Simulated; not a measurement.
# N₂ with COS: structure and interaction energy, part 2 of 4

Gaussian basis.

### 8 wB97X-V/def2-TZVPPD

The inputs:

ab/in.yaml

```yaml
crystal:
  periodic: [false, false, false]
  atoms:
    - {symbol: N, position_ang: [-0.532359, -0.130908, -2.093850]}
    - {symbol: N, position_ang: [0.525385, 0.089729, -2.234343]}
    - {symbol: O, position_ang: [1.102858, 0.633234, 1.193058]}
    - {symbol: C, position_ang: [0.117974, 0.078852, 1.418734]}
    - {symbol: S, position_ang: [-1.213859, -0.670807, 1.716401]}
basis:
  gaussian: {orbitals: "def2-TZVPPD.json"}
hamiltonian: {xc: {name: wB97X-V}}
```

a/in.yaml

```yaml
crystal:
  periodic: [false, false, false]
  atoms:
    - {symbol: N, position_ang: [-0.532359, -0.130908, -2.093850]}
    - {symbol: N, position_ang: [0.525385, 0.089729, -2.234343]}
basis:
  gaussian:
    orbitals: "def2-TZVPPD.json"
    ghost_atoms:
      - {symbol: O, position_ang: [1.102858, 0.633234, 1.193058]}
      - {symbol: C, position_ang: [0.117974, 0.078852, 1.418734]}
      - {symbol: S, position_ang: [-1.213859, -0.670807, 1.716401]}
hamiltonian: {xc: {name: wB97X-V}}
```

b/in.yaml

```yaml
crystal:
  periodic: [false, false, false]
  atoms:
    - {symbol: O, position_ang: [1.102858, 0.633234, 1.193058]}
    - {symbol: C, position_ang: [0.117974, 0.078852, 1.418734]}
    - {symbol: S, position_ang: [-1.213859, -0.670807, 1.716401]}
basis:
  gaussian:
    orbitals: "def2-TZVPPD.json"
    ghost_atoms:
      - {symbol: N, position_ang: [-0.532359, -0.130908, -2.093850]}
      - {symbol: N, position_ang: [0.525385, 0.089729, -2.234343]}
hamiltonian: {xc: {name: wB97X-V}}
```

The same command starts each run, in its folder.

The run is started by

```console
$ dft run in.yaml --threads 4 --pin off --events-out ev --progress --plain --max-ram 9574MiB
```

Log of ab, cut to the lines that bear on the results:

```text
Functional definition: wB97X-V
  name "wB97X-V"
  cite "Mardirossian & Head-Gordon, Phys. Chem. Chem. Phys. 16, 9904 (2014) doi:10.1039/C3CP54374A"
  cite "Becke, J. Chem. Phys. 107, 8554 (1997) doi:10.1063/1.475007"
  cite "Vydrov & Van Voorhis, J. Chem. Phys. 133, 244103 (2010) doi:10.1063/1.3521275"
[...]
      + integral(e_c_pw_opposite_spin*poly(b97_u_opposite, cos0, cos1)) + vv10(b, c)
1055 factors; their error is unknown
236 factors; integrals over basis functions are off by at most 3.8e-5 eV
[...]
mean field -16899.36134107 eV, -621.0400744859 hartree, gradient 7.1e-5 eV, S^2 0.000000; 0 other end points of the search recorded, 0 dependent functions left out
reference -16899.36133841 eV, -621.0400743880 hartree; 22, 22 occupied and 180, 180 virtual orbitals, 1055 factors
Total energy: -16899.36133841 eV, -621.0400743880 hartree
```

Output in a, cut to the lines that bear on the results:

```text
Functional definition: wB97X-V
  name "wB97X-V"
  cite "Mardirossian & Head-Gordon, Phys. Chem. Chem. Phys. 16, 9904 (2014) doi:10.1039/C3CP54374A"
  cite "Becke, J. Chem. Phys. 107, 8554 (1997) doi:10.1063/1.475007"
  cite "Vydrov & Van Voorhis, J. Chem. Phys. 133, 244103 (2010) doi:10.1063/1.3521275"
[...]
      + integral(e_c_pw_opposite_spin*poly(b97_u_opposite, cos0, cos1)) + vv10(b, c)
1011 factors; their error is unknown
230 factors; integrals over basis functions are off by at most 4.1e-5 eV
[...]
mean field -2980.74956383 eV, -109.5405260462 hartree, gradient 3.1e-5 eV, S^2 0.000000; 0 other end points of the search recorded, 0 dependent functions left out
reference -2980.74956243 eV, -109.5405259948 hartree; 7, 7 occupied and 195, 195 virtual orbitals, 1011 factors
Total energy: -2980.74956243 eV, -109.5405259948 hartree
```

Output in b, cut to the lines that bear on the results:

```text
Functional definition: wB97X-V
  name "wB97X-V"
  cite "Mardirossian & Head-Gordon, Phys. Chem. Chem. Phys. 16, 9904 (2014) doi:10.1039/C3CP54374A"
  cite "Becke, J. Chem. Phys. 107, 8554 (1997) doi:10.1063/1.475007"
  cite "Vydrov & Van Voorhis, J. Chem. Phys. 133, 244103 (2010) doi:10.1063/1.3521275"
[...]
      + integral(e_c_pw_opposite_spin*poly(b97_u_opposite, cos0, cos1)) + vv10(b, c)
1051 factors; their error is unknown
229 factors; integrals over basis functions are off by at most 4.0e-5 eV
[...]
mean field -13918.58758194 eV, -511.4986592788 hartree, gradient 1.3e-5 eV, S^2 0.000000; 0 other end points of the search recorded, 0 dependent functions left out
reference -13918.58757948 eV, -511.4986591883 hartree; 15, 15 occupied and 187, 187 virtual orbitals, 1051 factors
Total energy: -13918.58757948 eV, -511.4986591883 hartree
```

Times: 5 s (ab), 2.6 s (a), 3.6 s (b) on 4 threads of Arm Neoverse V1, shared host; peak memory 0.54 GiB.

Interaction energy, ab − a − b: -2.33 kJ/mol.

### 9 wB97M-V/def2-TZVPPD

Each input of step 8 (ab, a, b) changes in the same lines:

```diff
-hamiltonian: {xc: {name: wB97X-V}}
+hamiltonian: {xc: {name: wB97M-V}}
```

One command serves all of them, each in its own folder.

The run is started by

```console
$ dft run in.yaml --threads 4 --pin off --events-out ev --progress --plain --max-ram 9574MiB
```

Output in ab, cut to the lines that bear on the results:

```text
Functional definition: wB97M-V
  name "wB97M-V"
  cite "Mardirossian & Head-Gordon, J. Chem. Phys. 144, 214110 (2016) doi:10.1063/1.4952647"
  cite "Becke, J. Chem. Phys. 107, 8554 (1997) doi:10.1063/1.475007"
  cite "Vydrov & Van Voorhis, J. Chem. Phys. 133, 244103 (2010) doi:10.1063/1.3521275"
  # Of w^i u^j: cxij and so on, Table III.
[...]
  gx(w, u) = 1 - cx + cx01*u + cx10*w
[...]
      + integral(e_c_pw_mod_opposite_spin*gos(b97_w_opposite, b97_u_opposite)) + vv10(b, c)
1034 factors; their error is unknown
236 factors; integrals over basis functions are off by at most 3.8e-5 eV
[...]
mean field -16901.17905442 eV, -621.1068742193 hartree, gradient 5.6e-5 eV, S^2 0.000000; 0 other end points of the search recorded, 0 dependent functions left out
reference -16901.17912502 eV, -621.1068768138 hartree; 22, 22 occupied and 180, 180 virtual orbitals, 1034 factors
Total energy: -16901.17912502 eV, -621.1068768138 hartree
```

Output in a, cut to the lines that bear on the results:

```text
Functional definition: wB97M-V
  name "wB97M-V"
  cite "Mardirossian & Head-Gordon, J. Chem. Phys. 144, 214110 (2016) doi:10.1063/1.4952647"
  cite "Becke, J. Chem. Phys. 107, 8554 (1997) doi:10.1063/1.475007"
  cite "Vydrov & Van Voorhis, J. Chem. Phys. 133, 244103 (2010) doi:10.1063/1.3521275"
  # Of w^i u^j: cxij and so on, Table III.
[...]
  gx(w, u) = 1 - cx + cx01*u + cx10*w
[...]
      + integral(e_c_pw_mod_opposite_spin*gos(b97_w_opposite, b97_u_opposite)) + vv10(b, c)
1011 factors; their error is unknown
230 factors; integrals over basis functions are off by at most 4.1e-5 eV
[...]
mean field -2981.07851210 eV, -109.5526146719 hartree, gradient 2.5e-5 eV, S^2 0.000000; 0 other end points of the search recorded, 0 dependent functions left out
reference -2981.07854886 eV, -109.5526160230 hartree; 7, 7 occupied and 195, 195 virtual orbitals, 1011 factors
Total energy: -2981.07854886 eV, -109.5526160230 hartree
```

Output in b, cut to the lines that bear on the results:

```text
Functional definition: wB97M-V
  name "wB97M-V"
  cite "Mardirossian & Head-Gordon, J. Chem. Phys. 144, 214110 (2016) doi:10.1063/1.4952647"
  cite "Becke, J. Chem. Phys. 107, 8554 (1997) doi:10.1063/1.475007"
  cite "Vydrov & Van Voorhis, J. Chem. Phys. 133, 244103 (2010) doi:10.1063/1.3521275"
  # Of w^i u^j: cxij and so on, Table III.
[...]
  gx(w, u) = 1 - cx + cx01*u + cx10*w
[...]
      + integral(e_c_pw_mod_opposite_spin*gos(b97_w_opposite, b97_u_opposite)) + vv10(b, c)
1030 factors; their error is unknown
229 factors; integrals over basis functions are off by at most 4.0e-5 eV
[...]
mean field -13920.07908283 eV, -511.5534709254 hartree, gradient 6.4e-5 eV, S^2 0.000000; 0 other end points of the search recorded, 0 dependent functions left out
reference -13920.07914964 eV, -511.5534733806 hartree; 15, 15 occupied and 187, 187 virtual orbitals, 1030 factors
Total energy: -13920.07914964 eV, -511.5534733806 hartree
```

Times: 6 s (ab), 2.8 s (a), 4.4 s (b) on 4 threads of Arm Neoverse V1, shared host; peak memory 0.55 GiB.

Interaction energy, ab − a − b: -2.07 kJ/mol.

### 10 B2PLYP/def2-TZVPPD

Each input of step 9 (ab, a, b) changes in the same lines:

```diff
-hamiltonian: {xc: {name: wB97M-V}}
+hamiltonian: {xc: {name: B2PLYP}}
```

The same command starts each run, in its folder.

The run is started by

```console
$ dft run in.yaml --threads 4 --pin off --events-out ev --progress --plain --max-ram 9574MiB
```

Output in ab, cut to the lines that bear on the results:

```text
Functional definition: B2PLYP
  name "B2PLYP"
  cite "Grimme, J. Chem. Phys. 124, 034108 (2006) doi:10.1063/1.2148954"
  cite "Becke, Phys. Rev. A 38, 3098 (1988) doi:10.1103/PhysRevA.38.3098"
  cite "Lee, Yang & Parr, Phys. Rev. B 37, 785 (1988) doi:10.1103/PhysRevB.37.785"
[...]
1258 factors; integrals over basis functions are off by at most 1.4e-3 eV
[...]
mean field -16887.36817700 eV, -620.5993338356 hartree, gradient 1.9e-6 eV, S^2 0.000000; 0 other end points of the search recorded, 0 dependent functions left out
9 core orbitals not correlated: weight in the atoms' cores, before any rotation towards them, 1.000 or more for the frozen orbitals, at most 0.000 for the correlated occupied ones
reference -16887.36834762 eV, -620.5993401056 hartree; 13, 13 occupied and 180, 180 virtual orbitals, 1258 factors
second order -31.13837499 eV of doubles, -0.00000000 eV of singles
Total energy: -16895.77570886 eV, -620.9083049327 hartree
```

Output in a, cut to the lines that bear on the results:

```text
Functional definition: B2PLYP
  name "B2PLYP"
  cite "Grimme, J. Chem. Phys. 124, 034108 (2006) doi:10.1063/1.2148954"
  cite "Becke, Phys. Rev. A 38, 3098 (1988) doi:10.1103/PhysRevA.38.3098"
  cite "Lee, Yang & Parr, Phys. Rev. B 37, 785 (1988) doi:10.1103/PhysRevB.37.785"
[...]
1262 factors; integrals over basis functions are off by at most 1.4e-3 eV
[...]
mean field -2976.36368896 eV, -109.3793481176 hartree, gradient 4.4e-6 eV, S^2 0.000000; 0 other end points of the search recorded, 0 dependent functions left out
2 core orbitals not correlated: weight in the atoms' cores, before any rotation towards them, 1.000 or more for the frozen orbitals, at most 0.000 for the correlated occupied ones
reference -2976.36378694 eV, -109.3793517182 hartree; 5, 5 occupied and 195, 195 virtual orbitals, 1262 factors
second order -12.54626833 eV of doubles, -0.00000000 eV of singles
Total energy: -2979.75127939 eV, -109.5038397695 hartree
```

Log of b, cut to the lines that bear on the results:

```text
Functional definition: B2PLYP
  name "B2PLYP"
  cite "Grimme, J. Chem. Phys. 124, 034108 (2006) doi:10.1063/1.2148954"
  cite "Becke, Phys. Rev. A 38, 3098 (1988) doi:10.1103/PhysRevA.38.3098"
  cite "Lee, Yang & Parr, Phys. Rev. B 37, 785 (1988) doi:10.1103/PhysRevB.37.785"
[...]
1258 factors; integrals over basis functions are off by at most 1.4e-3 eV
[...]
mean field -13911.02358233 eV, -511.2206874203 hartree, gradient 5.2e-6 eV, S^2 0.000000; 0 other end points of the search recorded, 0 dependent functions left out
7 core orbitals not correlated: weight in the atoms' cores, before any rotation towards them, 1.000 or more for the frozen orbitals, at most 0.000 for the correlated occupied ones
reference -13911.02373069 eV, -511.2206928722 hartree; 8, 8 occupied and 187, 187 virtual orbitals, 1258 factors
second order -18.52735746 eV of doubles, -0.00000000 eV of singles
Total energy: -13916.02611720 eV, -511.4045271859 hartree
```

They took 3.5 s (ab), 2 s (a), 2.8 s (b) on 4 threads of Arm Neoverse V1, shared host.

E(ab) − E(a) − E(b) = +0.16 kJ/mol.

### 11 BLYP-D4/def2-TZVPPD

The same edit goes into each in.yaml of step 10 (ab, a, b):

```diff
-hamiltonian: {xc: {name: B2PLYP}}
+hamiltonian: {xc: {name: BLYP}, dispersion: d4}
```

The same command starts each run, in its folder.

The run is started by

```console
$ dft run in.yaml --threads 4 --pin off --events-out ev --progress --plain --max-ram 9574MiB
```

Log of ab, cut to the lines that bear on the results:

```text
Functional definition: BLYP
  name "BLYP"
  cite "Becke, Phys. Rev. A 38, 3098 (1988) doi:10.1103/PhysRevA.38.3098"
  cite "Lee, Yang & Parr, Phys. Rev. B 37, 785 (1988) doi:10.1103/PhysRevB.37.785"
[...]
1034 factors; their error is unknown
[...]
mean field -16902.53128969 eV, -621.1565679490 hartree, gradient 1.4e-5 eV, S^2 0.000000; 0 other end points of the search recorded, 0 dependent functions left out
reference -16902.53166080 eV, -621.1565815868 hartree; 22, 22 occupied and 180, 180 virtual orbitals, 1034 factors
Total energy: -16902.71756189 eV, -621.1634133261 hartree
```

a printed, cut to the lines that bear on the results:

```text
Functional definition: BLYP
  name "BLYP"
  cite "Becke, Phys. Rev. A 38, 3098 (1988) doi:10.1103/PhysRevA.38.3098"
  cite "Lee, Yang & Parr, Phys. Rev. B 37, 785 (1988) doi:10.1103/PhysRevB.37.785"
[...]
1011 factors; their error is unknown
[...]
mean field -2981.31985810 eV, -109.5614839741 hartree, gradient 1.1e-5 eV, S^2 0.000000; 0 other end points of the search recorded, 0 dependent functions left out
reference -2981.32008290 eV, -109.5614922353 hartree; 7, 7 occupied and 195, 195 virtual orbitals, 1011 factors
Total energy: -2981.34366445 eV, -109.5623588411 hartree
```

b printed, cut to the lines that bear on the results:

```text
Functional definition: BLYP
  name "BLYP"
  cite "Becke, Phys. Rev. A 38, 3098 (1988) doi:10.1103/PhysRevA.38.3098"
  cite "Lee, Yang & Parr, Phys. Rev. B 37, 785 (1988) doi:10.1103/PhysRevB.37.785"
[...]
1030 factors; their error is unknown
[...]
mean field -13921.24362834 eV, -511.5962671835 hartree, gradient 2.4e-5 eV, S^2 0.000000; 0 other end points of the search recorded, 0 dependent functions left out
reference -13921.24395640 eV, -511.5962792397 hartree; 15, 15 occupied and 187, 187 virtual orbitals, 1030 factors
Total energy: -13921.35260683 eV, -511.6002720694 hartree
```

Times: 1.6 s (ab), 0.95 s (a), 1.4 s (b) on 4 threads of Arm Neoverse V1, shared host.

Interaction energy, ab − a − b: -2.05 kJ/mol.

### 12 revPBE-D4/def2-TZVPPD

Each input of step 11 (ab, a, b) changes in the same lines:

```diff
-hamiltonian: {xc: {name: BLYP}, dispersion: d4}
+hamiltonian: {xc: {name: revPBE}, dispersion: d4}
```

Each run has its own folder and the same command.

The run is started by

```console
$ dft run in.yaml --threads 4 --pin off --events-out ev --progress --plain --max-ram 9574MiB
```

Output in ab, cut to the lines that bear on the results:

```text
Functional definition: revPBE
  name "revPBE"
  cite "Zhang & Yang, Phys. Rev. Lett. 80, 890 (1998) doi:10.1103/PhysRevLett.80.890"
  cite "Perdew, Burke & Ernzerhof, Phys. Rev. Lett. 77, 3865 (1996) doi:10.1103/PhysRevLett.77.3865"
[...]
1034 factors; their error is unknown
[...]
mean field -16899.77047482 eV, -621.0551098737 hartree, gradient 2.1e-5 eV, S^2 0.000000; 0 other end points of the search recorded, 0 dependent functions left out
reference -16899.77054890 eV, -621.0551125962 hartree; 22, 22 occupied and 180, 180 virtual orbitals, 1034 factors
Total energy: -16900.02010806 eV, -621.0642837261 hartree
```

Log of a, cut to the lines that bear on the results:

```text
Functional definition: revPBE
  name "revPBE"
  cite "Zhang & Yang, Phys. Rev. Lett. 80, 890 (1998) doi:10.1103/PhysRevLett.80.890"
  cite "Perdew, Burke & Ernzerhof, Phys. Rev. Lett. 77, 3865 (1996) doi:10.1103/PhysRevLett.77.3865"
[...]
1011 factors; their error is unknown
[...]
mean field -2980.96243012 eV, -109.5483487379 hartree, gradient 6.7e-5 eV, S^2 0.000000; 0 other end points of the search recorded, 0 dependent functions left out
reference -2980.96246927 eV, -109.5483501767 hartree; 7, 7 occupied and 195, 195 virtual orbitals, 1011 factors
Total energy: -2981.00336694 eV, -109.5498531385 hartree
```

Output in b, cut to the lines that bear on the results:

```text
Functional definition: revPBE
  name "revPBE"
  cite "Zhang & Yang, Phys. Rev. Lett. 80, 890 (1998) doi:10.1103/PhysRevLett.80.890"
  cite "Perdew, Burke & Ernzerhof, Phys. Rev. Lett. 77, 3865 (1996) doi:10.1103/PhysRevLett.77.3865"
[...]
1030 factors; their error is unknown
[...]
mean field -13918.83217010 eV, -511.5076477278 hartree, gradient 4.6e-5 eV, S^2 0.000000; 0 other end points of the search recorded, 0 dependent functions left out
reference -13918.83223957 eV, -511.5076502808 hartree; 15, 15 occupied and 187, 187 virtual orbitals, 1030 factors
Total energy: -13918.98742708 eV, -511.5133533167 hartree
```

Times: 1.5 s (ab), 0.8 s (a), 1.2 s (b) on 4 threads of Arm Neoverse V1, shared host.

Interaction energy, ab − a − b: -2.83 kJ/mol.

### 13 B97M-V/def2-TZVPPD

The same edit goes into each in.yaml of step 12 (ab, a, b):

```diff
-hamiltonian: {xc: {name: revPBE}, dispersion: d4}
+hamiltonian: {xc: {name: B97M-V}}
```

Each run has its own folder and the same command.

The run is started by

```console
$ dft run in.yaml --threads 4 --pin off --events-out ev --progress --plain --max-ram 9574MiB
```

ab printed, cut to the lines that bear on the results:

```text
Functional definition: B97M-V
  name "B97M-V"
  cite "Mardirossian & Head-Gordon, J. Chem. Phys. 142, 074111 (2015) doi:10.1063/1.4907719"
  cite "Becke, J. Chem. Phys. 107, 8554 (1997) doi:10.1063/1.475007"
  cite "Vydrov & Van Voorhis, J. Chem. Phys. 133, 244103 (2010) doi:10.1063/1.3521275"
  # Of w^i u^j: cxij and so on, Table III.
[...]
  gx(w, u) = cx00 + cx01*u + cx02*u^2 + (cx10 + cx11*u)*w
[...]
  gos(w, u) = cos00 + cos01*u + cos03*u^3 + cos10*w + cos32*w^3*u^2
[...]
      + integral(e_c_pw_mod_opposite_spin*gos(b97_w_opposite, b97_u_opposite)) + vv10(b, c)
1034 factors; their error is unknown
[...]
mean field -16899.29652837 eV, -621.0376926629 hartree, gradient 3.2e-5 eV, S^2 0.000000; 0 other end points of the search recorded, 0 dependent functions left out
reference -16899.29661154 eV, -621.0376957194 hartree; 22, 22 occupied and 180, 180 virtual orbitals, 1034 factors
Total energy: -16899.29661154 eV, -621.0376957194 hartree
```

Output in a, cut to the lines that bear on the results:

```text
Functional definition: B97M-V
  name "B97M-V"
  cite "Mardirossian & Head-Gordon, J. Chem. Phys. 142, 074111 (2015) doi:10.1063/1.4907719"
  cite "Becke, J. Chem. Phys. 107, 8554 (1997) doi:10.1063/1.475007"
  cite "Vydrov & Van Voorhis, J. Chem. Phys. 133, 244103 (2010) doi:10.1063/1.3521275"
  # Of w^i u^j: cxij and so on, Table III.
[...]
  gx(w, u) = cx00 + cx01*u + cx02*u^2 + (cx10 + cx11*u)*w
[...]
  gos(w, u) = cos00 + cos01*u + cos03*u^3 + cos10*w + cos32*w^3*u^2
[...]
      + integral(e_c_pw_mod_opposite_spin*gos(b97_w_opposite, b97_u_opposite)) + vv10(b, c)
1011 factors; their error is unknown
[...]
mean field -2981.12895750 eV, -109.5544685065 hartree, gradient 2.9e-5 eV, S^2 0.000000; 0 other end points of the search recorded, 0 dependent functions left out
reference -2981.12899996 eV, -109.5544700666 hartree; 7, 7 occupied and 195, 195 virtual orbitals, 1011 factors
Total energy: -2981.12899996 eV, -109.5544700666 hartree
```

Output in b, cut to the lines that bear on the results:

```text
Functional definition: B97M-V
  name "B97M-V"
  cite "Mardirossian & Head-Gordon, J. Chem. Phys. 142, 074111 (2015) doi:10.1063/1.4907719"
  cite "Becke, J. Chem. Phys. 107, 8554 (1997) doi:10.1063/1.475007"
  cite "Vydrov & Van Voorhis, J. Chem. Phys. 133, 244103 (2010) doi:10.1063/1.3521275"
  # Of w^i u^j: cxij and so on, Table III.
[...]
  gx(w, u) = cx00 + cx01*u + cx02*u^2 + (cx10 + cx11*u)*w
[...]
  gos(w, u) = cos00 + cos01*u + cos03*u^3 + cos10*w + cos32*w^3*u^2
[...]
      + integral(e_c_pw_mod_opposite_spin*gos(b97_w_opposite, b97_u_opposite)) + vv10(b, c)
1030 factors; their error is unknown
[...]
mean field -13918.14686341 eV, -511.4824631714 hartree, gradient 5.9e-5 eV, S^2 0.000000; 0 other end points of the search recorded, 0 dependent functions left out
reference -13918.14694044 eV, -511.4824660023 hartree; 15, 15 occupied and 187, 187 virtual orbitals, 1030 factors
Total energy: -13918.14694044 eV, -511.4824660023 hartree
```

Times: 4.7 s (ab), 2.5 s (a), 4.2 s (b) on 4 threads of Arm Neoverse V1, shared host.

Interaction energy, ab − a − b: -1.99 kJ/mol.

### 14 HSE06-D4/def2-TZVPPD

Each input of step 13 (ab, a, b) changes in the same lines:

```diff
-hamiltonian: {xc: {name: B97M-V}}
+hamiltonian: {xc: hse06, dispersion: d4}
```

The same command starts each run, in its folder.

The run is started by

```console
$ dft run in.yaml --threads 4 --pin off --events-out ev --progress --plain --max-ram 9574MiB
```

ab printed, cut to the lines that bear on the results:

```text
Functional definition: HSE06
  name "HSE06"
  cite "Heyd, Scuseria & Ernzerhof, J. Chem. Phys. 118, 8207 (2003) doi:10.1063/1.1564060"
  cite "Krukau, Vydrov, Izmaylov & Scuseria, J. Chem. Phys. 125, 224106 (2006) doi:10.1063/1.2404663"
  cite "Heyd & Scuseria, J. Chem. Phys. 120, 7274 (2004) doi:10.1063/1.1668634"
  cite "Ernzerhof & Perdew, J. Chem. Phys. 109, 3313 (1998) doi:10.1063/1.476928"
[...]
1072 factors; their error is unknown
72 factors; integrals over basis functions are off by at most 7.7e-5 eV
[...]
mean field -16891.94889420 eV, -620.7676720876 hartree, gradient 8.0e-5 eV, S^2 0.000000; 0 other end points of the search recorded, 0 dependent functions left out
reference -16891.94894771 eV, -620.7676740541 hartree; 22, 22 occupied and 180, 180 virtual orbitals, 1072 factors
Total energy: -16892.02072020 eV, -620.7703116443 hartree
```

Output in a, cut to the lines that bear on the results:

```text
Functional definition: HSE06
  name "HSE06"
  cite "Heyd, Scuseria & Ernzerhof, J. Chem. Phys. 118, 8207 (2003) doi:10.1063/1.1564060"
  cite "Krukau, Vydrov, Izmaylov & Scuseria, J. Chem. Phys. 125, 224106 (2006) doi:10.1063/1.2404663"
  cite "Heyd & Scuseria, J. Chem. Phys. 120, 7274 (2004) doi:10.1063/1.1668634"
  cite "Ernzerhof & Perdew, J. Chem. Phys. 109, 3313 (1998) doi:10.1063/1.476928"
[...]
1011 factors; their error is unknown
70 factors; integrals over basis functions are off by at most 3.3e-5 eV
[...]
mean field -2978.05975280 eV, -109.4416773140 hartree, gradient 5.8e-5 eV, S^2 0.000000; 0 other end points of the search recorded, 0 dependent functions left out
reference -2978.05977866 eV, -109.4416782643 hartree; 7, 7 occupied and 195, 195 virtual orbitals, 1011 factors
Total energy: -2978.06705610 eV, -109.4419457053 hartree
```

Output in b, cut to the lines that bear on the results:

```text
Functional definition: HSE06
  name "HSE06"
  cite "Heyd, Scuseria & Ernzerhof, J. Chem. Phys. 118, 8207 (2003) doi:10.1063/1.1564060"
  cite "Krukau, Vydrov, Izmaylov & Scuseria, J. Chem. Phys. 125, 224106 (2006) doi:10.1063/1.2404663"
  cite "Heyd & Scuseria, J. Chem. Phys. 120, 7274 (2004) doi:10.1063/1.1668634"
  cite "Ernzerhof & Perdew, J. Chem. Phys. 109, 3313 (1998) doi:10.1063/1.476928"
[...]
1068 factors; their error is unknown
66 factors; integrals over basis functions are off by at most 8.7e-5 eV
[...]
mean field -13913.88948777 eV, -511.3260075024 hartree, gradient 1.6e-5 eV, S^2 0.000000; 0 other end points of the search recorded, 0 dependent functions left out
reference -13913.88953872 eV, -511.3260093747 hartree; 15, 15 occupied and 187, 187 virtual orbitals, 1068 factors
Total energy: -13913.92571213 eV, -511.3273387231 hartree
```

Wall times: 2 s (ab), 1 s (a), 1.5 s (b) on 4 threads of Arm Neoverse V1, shared host.

E(ab) − E(a) − E(b) = -2.70 kJ/mol.

[end of part 2 of 4]
